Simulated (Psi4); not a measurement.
**CH2ClF (chlorofluoromethane) at B3LYP/6-31G(d) (Cartesian functions)**

What is the vertical electron affinity of CH2ClF (chlorofluoromethane) at B3LYP/6-31G* (Cartesian functions)? 

The results are computed with Psi4 1.11.

1 further run of the same task is left out (set aside as unsound or not needed).

**Measured values to compare with.**

NIST CCCBDB quotes, for the gas: dipole moment 1.82 D.

The results are compared with them further down.

### 1 Starting point

CH2ClF has 5 atoms, charge 0, and is taken as a singlet. As SMILES, `FCCl`. The coordinates come from a PBE0-D4/def2-TZVP relaxation.

Bond lengths: F1–C2 1.355 Å, C2–Cl3 1.766 Å, C2–H4 1.089 Å, C2–H5 1.089 Å. Angles: F1–C2–Cl3 110.5°, F1–C2–H4 109.3°, F1–C2–H5 109.3°, Cl3–C2–H4 107.8°, Cl3–C2–H5 107.8°, H4–C2–H5 112.3°.

### 2 Energy and gradient at B3LYP/6-31G(d) (Cartesian functions)

calc.inp

```
memory 2200 mb

molecule {
  0 1
  F     -0.970450     0.560520     0.766500
  C      0.083560     0.089320     0.058070
  Cl    -0.422970    -1.232890    -0.998060
  H      0.832130    -0.302600     0.745580
  H      0.477720     0.885670    -0.572080
  symmetry c1
  no_reorient
  no_com
}

set globals {
  basis                6-31G*
  puream               false
  e_convergence        1e-09
  d_convergence        1e-08
  scf_type             pk
  dft_radial_points    99
  dft_spherical_points 590
}

e, wfn = gradient("b3lyp", return_wfn=True)
oeprop(wfn, "WIBERG_LOWDIN_INDICES", "DIPOLE", "MULLIKEN_CHARGES")
```

On the command line:

```sh
psi4 -i calc.inp -o calc.out -n 1
```

calc.out:

```text
[...]
  Running in c1 symmetry.
[...]
  Nuclear repulsion =  101.669889195457586
[...]
  Multiplicity = 1
[...]
  Nalpha       = 17
  Nbeta        = 17
[...]
    Number of basis functions: 53
[...]
   @RKS iter   1:  -599.28901825575065   -2.03425e-01   5.86516e-03 ADIIS/DIIS
[...]
   @RKS iter  10:  -599.33141885645261   -1.02318e-12   3.86938e-09 DIIS
[...]
    Orbital Energies [Eh]
    ---------------------
    Doubly Occupied:
       1A   -101.548596     2A    -24.707059     3A    -10.327845
       4A     -9.466786     5A     -7.230533     6A     -7.221034
       7A     -7.220445     8A     -1.224642     9A     -0.868016
      10A     -0.685555    11A     -0.530585    12A     -0.526924
      13A     -0.489708    14A     -0.380339    15A     -0.374540
      16A     -0.325132    17A     -0.309321
[...]
  @RKS Final Energy:  -599.33141885645261
   => Energetics <=
    Nuclear Repulsion Energy =            101.6698891954575856
    One-Electron Energy =               -1029.3084396623457906
    Two-Electron Energy =                 364.5124746900978039
    DFT Exchange-Correlation Energy =     -36.2053430796622635
    Empirical Dispersion Energy =           0.0000000000000000
    VV10 Nonlocal Energy =                  0.0000000000000000
    Total Energy =                       -599.3314188564527285
[...]
  -Total Gradient:
     Atom            X                  Y                   Z
    ------   -----------------  -----------------  -----------------
       1        0.005896644531    -0.002697930469    -0.004018558718
       2       -0.005222512465    -0.006965973425    -0.004879458836
       3        0.003819877022     0.010715460113     0.008635984555
       4       -0.002387843370    -0.000030628240    -0.000416864556
       5       -0.002093585829    -0.001018266704     0.000677913738
[...]
 Multipole Moments:
 ------------------------------------------------------------------------------------
     Multipole            Electronic (a.u.)      Nuclear  (a.u.)        Total (a.u.)
 ------------------------------------------------------------------------------------
 L = 1.  Multiply by 2.5417464519 to convert [e a0] to [Debye]
 Dipole X            :         27.3228176          -26.6703284            0.6524892
 Dipole Y            :         28.2645212          -27.9593673            0.3051539
 Dipole Z            :         18.1401461          -18.0404594            0.0996866
 Magnitude           :                                                    0.7271853
[...]
  Mulliken Charges: (a.u.)
   Center  Symbol    Alpha    Beta     Spin     Total
       1     F     4.63106  4.63106  0.00000 -0.26212
       2     C     3.02643  3.02643  0.00000 -0.05286
       3    CL     8.52936  8.52936  0.00000 -0.05871
       4     H     0.40658  0.40658  0.00000  0.18685
       5     H     0.40658  0.40658  0.00000  0.18685
   Total alpha = 17.00000, Total beta = 17.00000, Total charge = -0.00000
  Wiberg Bond Indices using Orthogonal Lowdin Orbitals:
[...]
```

It took 5.4 s on 1 thread of Intel Xeon 6975P-C (Granite Rapids), shared host; peak memory 0.61 GiB.

### 3 The doublet anion

ch2clf.xyz

```xyz
5
CH2ClF
F     -0.970450     0.560520     0.766500
C      0.083560     0.089320     0.058070
Cl    -0.422970    -1.232890    -0.998060
H      0.832130    -0.302600     0.745580
H      0.477720     0.885670    -0.572080
```

ch2clf_ase.py

```python
import numpy as np
from ase.calculators.psi4 import Psi4
from ase.io import read

atoms = read('ch2clf.xyz')
calc = Psi4(atoms=atoms, method='b3lyp', basis='6-31G*', memory='2200MB', num_threads=1, charge=-1, multiplicity=2, label='ch2clf', reference='uks')
calc.psi4.set_options({'puream': False, 'e_convergence': 1e-09, 'd_convergence': 1e-08, 'scf_type': 'pk', 'dft_radial_points': 99, 'dft_spherical_points': 590, 'maxiter': 100})
atoms.calc = calc

forces = atoms.get_forces()
print(f'energy: {atoms.get_potential_energy():.6f} eV')
print('forces / eV A^-1')
print(np.round(forces, 5))
```

On the command line:

```sh
python ch2clf_ase.py
```

ch2clf.dat:

```text
[...]
  Running in c1 symmetry.
[...]
  Nuclear repulsion =  101.669889195457586
[...]
  Multiplicity = 2
[...]
  Nalpha       = 18
  Nbeta        = 17
[...]
    Number of basis functions: 53
[...]
   @UKS iter   1:  -599.03831622343739    4.72772e-02   1.03836e-02 ADIIS/DIIS
[...]
   @UKS iter  14:  -599.20679154842185   -2.50111e-12   4.35735e-09 DIIS
[...]
   @S^2 Observed:                7.515957958E-01
[...]
    Orbital Energies [Eh]
    ---------------------
    Alpha Occupied:
       1A   -101.259669     2A    -24.460533     3A    -10.003151
       4A     -9.173706     5A     -6.936558     6A     -6.929375
       7A     -6.928740     8A     -0.979283     9A     -0.584040
      10A     -0.422928    11A     -0.275233    12A     -0.270571
      13A     -0.233676    14A     -0.131066    15A     -0.117698
      16A     -0.055661    17A     -0.040356    18A      0.220738
    Alpha Virtual:
      19A      0.331402    20A      0.362680    21A      0.376469
      22A      0.627508    23A      0.682527    24A      0.692857
      25A      0.694971    26A      0.761522    27A      0.778919
[...]
  @UKS Final Energy:  -599.20679154842185
   => Energetics <=
    Nuclear Repulsion Energy =            101.6698891954575856
    One-Electron Energy =               -1038.4829158908705722
    Two-Electron Energy =                 374.0852496065958235
    DFT Exchange-Correlation Energy =     -36.4790144596047057
    Empirical Dispersion Energy =           0.0000000000000000
    VV10 Nonlocal Energy =                  0.0000000000000000
    Total Energy =                       -599.2067915484219611
[...]
 Multipole Moments:
 ------------------------------------------------------------------------------------
     Multipole            Electronic (a.u.)      Nuclear  (a.u.)        Total (a.u.)
 ------------------------------------------------------------------------------------
 L = 1.  Multiply by 2.5417464519 to convert [e a0] to [Debye]
 Dipole X            :         -2.6033684            2.5379658           -0.0654026
 Dipole Y            :         -0.6460598            1.1537883            0.5077285
 Dipole Z            :          0.1176085            0.3578521            0.4754606
 Magnitude           :                                                    0.6986619
[...]
  -Total Gradient:
     Atom            X                  Y                   Z
    ------   -----------------  -----------------  -----------------
       1        0.032527266182    -0.013117848014    -0.020578187376
       2       -0.056985210085    -0.080104460727    -0.056913052922
       3        0.052183619235     0.117239840873     0.091691435482
       4       -0.016027068507    -0.004728461821    -0.015172049691
       5       -0.011685375423    -0.019286465617     0.000970644413
[...]
```

On the terminal:

```text
energy: -16305.247313 eV
forces / eV A^-1
[[-1.67262  0.67455  1.05817]
 [ 2.9303   4.11914  2.92659]
 [-2.68339 -6.02871 -4.71496]
 [ 0.82414  0.24315  0.78018]
 [ 0.60089  0.99175 -0.04991]]
```

Wall time 9.6 s (1 thread of Intel Xeon 6975P-C (Granite Rapids), shared host); peak memory 0.62 GiB.

### 4 What came out

At B3LYP/6-31G* (Cartesian functions):

```
                                         quantity          value
                     singlet CH2ClF: total energy  -599.33142 Eh
                    singlet CH2ClF: dipole moment         1.85 D
                      singlet CH2ClF: HOMO energy       -8.42 eV
                      singlet CH2ClF: LUMO energy        0.74 eV
                    singlet CH2ClF: HOMO–LUMO gap        9.16 eV
         singlet CH2ClF: largest force on an atom     0.734 eV/Å
                      doublet anion: total energy  -599.20679 Eh
doublet anion: HOMO energy (highest over α and β)        6.01 eV
 doublet anion: LUMO energy (lowest over α and β)        8.54 eV
                              doublet anion: ⟨S²⟩          0.752
          doublet anion: largest force on an atom     8.110 eV/Å
vertical electron affinity (to the doublet anion)      -3.391 eV
```

In words: The anion lies 3.39 eV (78 kcal/mol) above the neutral: the electron isn't bound at this level, and such a value depends on the basis. Without diffuse functions anions come out too high. The largest force (singlet CH2ClF) is 0.73 eV/Å: the shape isn't a stationary point for this species at this level. Mulliken charges (singlet CH2ClF) run from -0.26 on F1 to +0.19 on H4. At B3LYP/6-31G*: The measured dipole moment is 1.82 D (NIST CCCBDB); the computed value is 0.03 D (1.6 %) too high. The HOMO (doublet anion) lies at positive energy, 6.01 eV; only total energies tell whether the electron is bound.
